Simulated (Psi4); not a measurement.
**C3H2N2 (malononitrile): a chain of runs**

Aim: the energy (HF/cc-pVDZ), then a transition-state search (HF/cc-pVDZ) of C3H2N2 (malononitrile). Input form: a Python script.

The calculation is run with Psi4 1.11.

**Measured values to compare with.**

NIST CCCBDB quotes, for the gas: dipole moment 3.73 D.

The results are compared with them further down.

**1. The molecule**

C3H2N2 has 7 atoms, charge 0, and is taken as a singlet. SMILES: `N#CCC#N`. The coordinates come from a PBE0-D4/def2-TZVP (4 decimals) relaxation.

Bond lengths: N1–C2 1.147 Å, C2–C3 1.458 Å, C3–C4 1.458 Å, C4–N5 1.147 Å, C3–H6 1.094 Å, C3–H7 1.094 Å. Angles: N1–C2–C3 178.6°, C2–C3–C4 112.8°, C3–C4–N5 178.6°, C2–C3–H6 109.1°, C2–C3–H7 109.1°, C4–C3–H6 109.1°, C4–C3–H7 109.1°, H6–C3–H7 107.4°.

**2. A single-point energy at HF/cc-pVDZ (density fitting) (run 1)**

c3h2n2.sdf reads:

```

     RDKit          3D

  7  6  0  0  0  0  0  0  0  0999 V2000
   -0.5857   -2.2215    0.6579 N   0  0  0  0  0  0  0  0  0  0  0  0
   -0.3911   -1.1055    0.4756 C   0  0  0  0  0  0  0  0  0  0  0  0
   -0.1626    0.3198    0.2724 C   0  0  0  0  0  0  0  0  0  0  0  0
    0.6481    0.6000   -0.9063 C   0  0  0  0  0  0  0  0  0  0  0  0
    1.2843    0.8472   -1.8286 N   0  0  0  0  0  0  0  0  0  0  0  0
    0.3341    0.7329    1.1558 H   0  0  0  0  0  0  0  0  0  0  0  0
   -1.1271    0.8272    0.1732 H   0  0  0  0  0  0  0  0  0  0  0  0
  2  1  3  0
  3  2  1  0
  4  3  1  0
  5  4  3  0
  6  3  1  0
  7  3  1  0
M  END
$$$$
```

calc.py reads:

```python
import psi4
from rdkit import Chem

psi4.set_memory('1600 MB')
psi4.set_num_threads(1)
psi4.set_output_file('psi4.out', False)

rd = Chem.SDMolSupplier('c3h2n2.sdf', removeHs=False, sanitize=False)[0]
xyz = rd.GetConformer().GetPositions()
atoms = '\n'.join(f'{a.GetSymbol()} {x:.4f} {y:.4f} {z:.4f}' for a, (x, y, z) in zip(rd.GetAtoms(), xyz))
m = psi4.geometry('0 1\n' + atoms + '\nsymmetry c1')

e_tot = psi4.energy('hf/cc-pVDZ')
print(f'hf/cc-pVDZ energy: {e_tot:.10f} Eh')
```

On the command line:

```
$ python calc.py
```

psi4.out:

```text
[...]
  Running in c1 symmetry.
[...]
  Nuclear repulsion =  125.495236894131466
[...]
  Multiplicity = 1
[...]
  Nalpha       = 17
  Nbeta        = 17
[...]
    Number of basis functions: 80
[...]
   @DF-RHF iter   1:  -223.50291668120605   -1.19470e+00   6.58757e-03 ADIIS/DIIS
[...]
   @DF-RHF iter   8:  -223.66082146312306   -5.58726e-08   7.52663e-07 DIIS
[...]
    Orbital Energies [Eh]
    ---------------------
    Doubly Occupied:
       1A    -15.609761     2A    -15.609747     3A    -11.360294
       4A    -11.313256     5A    -11.313240     6A     -1.264370
       7A     -1.250438     8A     -1.113855     9A     -0.792302
      10A     -0.729938    11A     -0.694703    12A     -0.589064
      13A     -0.583622    14A     -0.507608    15A     -0.503843
      16A     -0.491917    17A     -0.481151
[...]
  @DF-RHF Final Energy:  -223.66082146312306
   => Energetics <=
    Nuclear Repulsion Energy =            125.4952368941314660
    One-Electron Energy =                -549.8938574531525774
    Two-Electron Energy =                 200.7377990958980263
    Total Energy =                       -223.6608214631230567
[...]
 Multipole Moments:
 ------------------------------------------------------------------------------------
     Multipole            Electronic (a.u.)      Nuclear  (a.u.)        Total (a.u.)
 ------------------------------------------------------------------------------------
 L = 1.  Multiply by 2.5417464519 to convert [e a0] to [Debye]
 Dipole X            :          0.4729964           -1.0318385           -0.5588421
 Dipole Y            :         -0.9305753            2.0299374            1.0993620
 Dipole Z            :         -0.7928004            1.7292672            0.9364668
 Magnitude           :                                                    1.5485062
[...]
```

Standard output:

```text
hf/cc-pVDZ energy: -223.6608214631 Eh
```

Wall time 2.5 s (1 thread of Intel Xeon Platinum 8375C at 2.90GHz (Ice Lake), shared host); peak memory 0.26 GiB.

**3. A transition-state search at HF/cc-pVDZ (density fitting, full hess every 0) (run 2)**

c3h2n2.xyz reads:

```xyz
7
C3H2N2
N     -0.598012    -2.223025     0.633506
C     -0.391150    -1.105540     0.475580
C     -0.162590     0.319800     0.272420
C      0.648110     0.600020    -0.906290
N      1.284310     0.847250    -1.828590
H      0.334090     0.732850     1.155760
H     -1.127130     0.827150     0.173200
```

run.py reads:

```python
import psi4

psi4.set_memory('1600 MB')
psi4.set_num_threads(1)
psi4.core.set_output_file('c3h2n2.out', False)

with open('c3h2n2.xyz') as f:
    atoms = ''.join(f.readlines()[2:])
m = psi4.geometry('0 1\n' + atoms + 'symmetry c1')

options = {'basis': 'cc-pVDZ', 'opt_type': 'ts', 'full_hess_every': 0, 'geom_maxiter': 40}
psi4.set_options(options)

e = psi4.optimize("scf")
print(f'scf energy: {e:.10f} Eh')
print(m.to_string(dtype='xyz', units='Angstrom'))
```

On the command line:

```
$ python run.py
```

c3h2n2.out:

```text
gradient() will perform analytic gradient computation.

   => Loading Basis Set <=

    Name: CC-PVDZ
    Role: ORBITAL
    Keyword: BASIS

         ---------------------------------------------------------
                                   SCF
                              RHF Reference
                        1 Threads,   1525 MiB Core
         ---------------------------------------------------------

  ==> Geometry <==

    Molecular point group: c1
    Full point group: C1

    Geometry (in Angstrom), charge = 0, multiplicity = 1:

[... 96 lines left out ...]
   @DF-RHF iter SAD:  -222.30820458747297   -2.22308e+02   0.00000e+00
[... 7 lines left out ...]
   @DF-RHF iter   8:  -223.66079363780588   -5.61562e-08   7.77726e-07 DIIS
[... 35 lines left out ...]
  @DF-RHF Final Energy:  -223.66079364513516
[... 103 lines left out ...]
                           Total Energy        Delta E     RMS |[F,P]|
[... 8 lines left out ...]
   @DF-RHF iter   7:  -223.66079358175281   -5.31151e-07   3.38375e-06 DIIS
[... 10 lines left out ...]
    Final Occupation by Irrep:
[... 29 lines left out ...]
 Dipole Z            :         -0.7887901            1.7389650            0.9501749
[... 205 lines left out ...]
   @DF-RHF iter   1:  -223.60844449943440   -4.20736e-02   5.48774e-04 DIIS/ADIIS
[... 7 lines left out ...]
   @DF-RHF iter   9:  -223.61024152599512   -3.17015e-08   4.33506e-07 DIIS
[... 38 lines left out ...]
    Nuclear Repulsion Energy =            130.6205495250462718
[... 111 lines left out ...]
	Measures of convergence in internal coordinates in au.
[... 3 lines left out ...]
	----------------------------------------------------------------------------------------------
	   Step    Total Energy     Delta E     Max Force     RMS Force      Max Disp      RMS Disp
	----------------------------------------------------------------------------------------------
	  Convergence Criteria     1.00e-06 *    3.00e-04 *             o    1.20e-03 *             o
	----------------------------------------------------------------------------------------------
	    40    -223.61024153    1.04e-02      5.51e-01      1.44e-01 o    3.43e-02      9.69e-03 o  ~
	----------------------------------------------------------------------------------------------

Next Geometry in Ang
	Fragment 1 (Ang)

	    N  -0.5055580119  -0.9154427010   0.5420685415
	    C  -0.0277756432  -1.9880590104   0.6193452532
	    C  -0.5963368950   0.4737666638   0.6142905566
	    C   0.1928187576   0.9001400489  -0.5632012818
	    N   0.9953903069   1.3250039441  -1.2480438186
	    H  -0.1090763204   0.9985935913   1.4318710826
	    H  -1.6179024129   0.8259001706   0.4670307319

    Structure for next step:
    Molecular point group: c1
    Full point group: C1

    Geometry (in Angstrom), charge = 0, multiplicity = 1:

    N           -0.504696782891    -0.918533487875     0.540960557887
    C           -0.026914414191    -1.991149797296     0.618237269597
    C           -0.595475665962     0.470675876917     0.613182573064
    C            0.193679986604     0.897049261988    -0.564309265341
    N            0.996251535918     1.321913157177    -1.249151802177
    H           -0.108215091453     0.995502804391     1.430763099026
    H           -1.617041183882     0.822809383714     0.465922748334

PsiException: Could not converge geometry optimization in 40 iterations.

[set-up sections that repeat, and orbital energies of the middle runs, are left out above]
```

Wall time 77 s (1 thread of Intel Xeon Platinum 8375C at 2.90GHz (Ice Lake), shared host); peak memory 0.35 GiB.

No converged result was reached.

**4. Summary of results**

```
                        quantity                      value
 run 1, HF/cc-pVDZ: total energy              -223.66082 Eh
run 1, HF/cc-pVDZ: dipole moment                     3.94 D
  run 1, HF/cc-pVDZ: HOMO energy                  -13.09 eV
  run 1, HF/cc-pVDZ: LUMO energy                    3.61 eV
run 1, HF/cc-pVDZ: HOMO–LUMO gap                   16.70 eV
               run 2, HF/cc-pVDZ  no result (not converged)
```

At HF/cc-pVDZ: The measured dipole moment is 3.73 D (NIST CCCBDB); the computed value is 0.21 D (6 %) too high. 1 of the 2 runs did not end normally.
